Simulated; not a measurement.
# SiH₃ (doublet): one geometry, many settings at distance H1–H2 along a hydrogen transfer = 0.842 Å

What do other methods and options give for SiH₃ (doublet) at this geometry, and how long do they take?

The runs use an electronic-structure code, Gaussian basis; the settings change from run to run.

10 further runs of the same task are left out: 1 for a mislabelled method, 7 that didn't finish, 2 set aside as unsound or not needed.

## (1) The system

The geometry derives from fragments relaxed apart (PBE0/def2-TZVP) and kept rigid, so it is no stationary point. A hydrogen atom is moved between rigid fragments.

4 atoms, charge 0, spin multiplicity 2.

Atoms are counted from 1 here; the program's logs count them from 0.

Bond lengths: H1–H2 0.842 Å, H2–Si3 1.682 Å, Si3–H4 1.532 Å. Angles: H1–H2–Si3 180.0°, H2–Si3–H4 105.0°.

## (2) MRCISD+Q(relaxed)(1,8)/6-31G*

Contents of in.yaml:

```yaml
crystal:
  periodic: [false, false, false]
  atoms:
    - {symbol: H, position_ang: [-2.400570, 0.047936, 0.000000]}
    - {symbol: H, position_ang: [-1.558570, 0.047936, 0.000000]}
    - {symbol: Si, position_ang: [0.123430, 0.047936, 0.000000]}
    - {symbol: H, position_ang: [0.519864, -1.431577, 0.000000]}
basis:
  gaussian: {orbitals: "6-31G*"}
magnetization: {spin_polarized: false, initial_magnetization: 1}
correlation: {method: fic_mrcisd_q_relaxed, electrons: valence, active_space: {window: {electrons: 1, orbitals: 8}}}
accuracy: high
```

Command:

```console
$ dft run in.yaml --threads 1 --pin off --events-out ev --progress --plain --max-ram 2393MiB
```

What it wrote, cut to the lines that bear on the results:

```text
Functional definition: HF
  name "HF"
  cite "Fock, Z. Phys. 61, 126 (1930) doi:10.1007/BF01340294"
  parent pbe
[...]
459 factors; integrals over basis functions are off by at most 5.4e-9 eV
[...]
mean field -7904.85097385 eV, -290.4979151886 hartree, gradient 3.2e-8 eV, S^2 0.750000; 6 other end points of the search recorded, 0 dependent functions left out
reference -7904.85097385 eV, -290.4979151886 hartree; 9, 8 occupied and 16, 17 virtual orbitals, 459 factors
state -7904.85097385 eV, -290.4979151886 hartree
contracted CI cycle   1: correlation 0.00000000 eV, 0.0000000000 hartree, residual 1.12e1 eV
contracted CI cycle   2: correlation -2.68309985 eV, -0.0986021010 hartree, residual 2.19e0 eV
contracted CI cycle   3: correlation -2.83643204 eV, -0.1042369548 hartree, residual 7.53e-1 eV
contracted CI cycle   4: correlation -2.85473364 eV, -0.1049095263 hartree, residual 2.86e-1 eV
contracted CI cycle   5: correlation -2.85779500 eV, -0.1050220292 hartree, residual 1.22e-1 eV
contracted CI cycle   6: correlation -2.85832332 eV, -0.1050414446 hartree, residual 4.23e-2 eV
contracted CI cycle   7: correlation -2.85838589 eV, -0.1050437440 hartree, residual 1.68e-2 eV
contracted CI cycle   8: correlation -2.85839499 eV, -0.1050440783 hartree, residual 5.68e-3 eV
contracted CI cycle   9: correlation -2.85839583 eV, -0.1050441092 hartree, residual 2.00e-3 eV
contracted CI cycle  10: correlation -2.85839593 eV, -0.1050441128 hartree, residual 8.47e-4 eV
contracted CI cycle  11: correlation -2.85839594 eV, -0.1050441134 hartree, residual 3.20e-4 eV
contracted CI cycle  12: correlation -2.85839595 eV, -0.1050441135 hartree, residual 1.07e-4 eV
contracted CI cycle  13: correlation -2.85839595 eV, -0.1050441135 hartree, residual 3.19e-5 eV
contracted CI cycle  14: correlation -2.85839595 eV, -0.1050441135 hartree, residual 1.17e-5 eV
contracted CI cycle  15: correlation -2.85839595 eV, -0.1050441135 hartree, residual 4.27e-6 eV
contracted CI cycle  16: correlation -2.85839595 eV, -0.1050441135 hartree, residual 1.38e-6 eV
state -7904.85097385 eV, -290.4979151886 hartree; corrected -7907.95451019 eV, -290.6119680453 hartree
WARN: 7 active orbitals are nearly empty or full. The corrections depend on them more than the energy does, and are more stable in an active space without them
Total energy: -7907.95451019 eV, -290.6119680453 hartree
```

Run time: 2 s. Hardware: 1 thread of Arm Neoverse V1, shared host.

From the report: 2 determinants; active occupations 1.00, 0.00, 0.00, 0.00, 0.00, 0.00, 0.00, 0.00. The report marks this result as in doubt.

## (3) BCCD on ROHF/6-31++G**

Changes to in.yaml since step 2:

```diff
@@ -8,5 +8,5 @@
 basis:
-  gaussian: {orbitals: "6-31G*"}
+  gaussian: {orbitals: "6-31++G**"}
 magnetization: {spin_polarized: false, initial_magnetization: 1}
-correlation: {method: fic_mrcisd_q_relaxed, electrons: valence, active_space: {window: {electrons: 1, orbitals: 8}}}
-accuracy: high
+correlation: {method: bccd, electrons: outside_noble_gas, diis_vectors: 1}
+scf: {omitted_lower_state_checks: [cluster_reference]}
```

The command is unchanged.

What it wrote, cut to the lines that bear on the results:

```text
Functional definition: HF
  name "HF"
  cite "Fock, Z. Phys. 61, 126 (1930) doi:10.1007/BF01340294"
  parent pbe
[...]
362 factors; integrals over basis functions are off by at most 1.2e-3 eV
[...]
mean field -7905.03828793 eV, -290.5047988539 hartree, gradient 8.0e-7 eV, S^2 0.750000; 6 other end points of the search recorded, 0 dependent functions left out
5 core orbitals not correlated: weight in the atoms' cores, before any rotation towards them, 1.000 or more for the frozen orbitals, at most 0.000 for the correlated occupied ones
reference -7905.03828793 eV, -290.5047988539 hartree; 4, 3 occupied and 32, 33 virtual orbitals, 362 factors
second order -2.63149364 eV of doubles, -0.05803677 eV of singles
cycle   1  -3.22829996 eV  change   -5.4e-1 eV  update   6.4e-2
[...]
cycle  17  -3.46551368 eV  change    6.3e-7 eV  update   8.6e-6
Total energy: -7908.50380160 eV, -290.6321541325 hartree
Checks for a lower state left out: cluster_reference
```

Wall time 0.81 s (1 thread of Arm Neoverse V1, shared host).

From the report: correlation -3.4655 eV; largest double amplitude 0.07.

## (4) MP2 on UHF/def2-mTZVP

Contents of in.yaml:

```yaml
crystal:
  periodic: [false, false, false]
  atoms:
    - {symbol: H, position_ang: [-2.400570, 0.047936, 0.000000]}
    - {symbol: H, position_ang: [-1.558570, 0.047936, 0.000000]}
    - {symbol: Si, position_ang: [0.123430, 0.047936, 0.000000]}
    - {symbol: H, position_ang: [0.519864, -1.431577, 0.000000]}
basis:
  gaussian: {orbitals: def2-mTZVP, point_charges: [{charge: -1.00, position_ang: [3.282, 0.307, 0.391]}]}
magnetization: {spin_polarized: true, initial_magnetization: 1}
correlation: {method: mp2, electrons: valence}
```

Launched as before.

What it wrote:

```text
Functional definition: HF
  name "HF"
  cite "Fock, Z. Phys. 61, 126 (1930) doi:10.1007/BF01340294"
  parent pbe
  exchange = exact_x
  correlation = 0
292 factors; integrals over basis functions are off by at most 8.6e-4 eV
mean field evaluation 1: about -7905.3713 eV, gradient 6.4e0 eV
mean field evaluation 2: about -7905.3705 eV, gradient 6.4e0 eV
mean field evaluation 4: about -7905.9270 eV, gradient 5.5e-1 eV
mean field evaluation 8: about -7905.9363 eV, gradient 2.2e-1 eV
mean field evaluation 16: about -7905.9585 eV, gradient 1.8e-2 eV
mean field evaluation 32: about -7905.8958 eV, gradient 4.2e-1 eV
mean field -7905.95856548 eV, -290.5386184301 hartree, gradient 3.0e-6 eV, S^2 0.872252; 6 other end points of the search recorded, 0 dependent functions left out
5 core orbitals not correlated: weight in the atoms' cores, before any rotation towards them, 1.000 or more for the frozen orbitals, at most 0.000 for the correlated occupied ones
reference -7905.95856548 eV, -290.5386184301 hartree; 4, 3 occupied and 22, 23 virtual orbitals, 292 factors
second order -2.02350026 eV of doubles, -0.00000000 eV of singles
Total energy: -7907.98206574 eV, -290.6129806930 hartree
```

Run time: 0.24 s. Hardware: 1 thread of Arm Neoverse V1, shared host.

From the report: ⟨S²⟩ of the determinant 0.872 (pure doublet: 0.75).

## (5) All runs side by side

 † marks a result that the program doubts.

```tsv
level	correlated	functions	energy (eV)	time
MRCISD+Q(relaxed)(1,8)/6-31G* †	valence	25	-7907.9545	2 s
BCCD on ROHF/6-31++G**	outside noble gas	41	-7908.5038	0.81 s
MP2 on UHF/def2-mTZVP (beside a point charge)	valence	31	-7907.9821	0.24 s
```

## (6) Outcome

| quantity | value |
| --- | --- |
| runs | 3 |
| quickest | MP2 on UHF/def2-mTZVP (beside a point charge), 0.24 s |
| slowest | MRCISD+Q(relaxed)(1,8)/6-31G* †, 2 s |

**Reading.** Total energies in different bases, with other cores or another treatment of relativity can't be set against each other. MRCISD+Q(relaxed)(1,8)/6-31G* † took 8 times as long as MP2 on UHF/def2-mTZVP (beside a point charge); the jobs differ in more than the method.
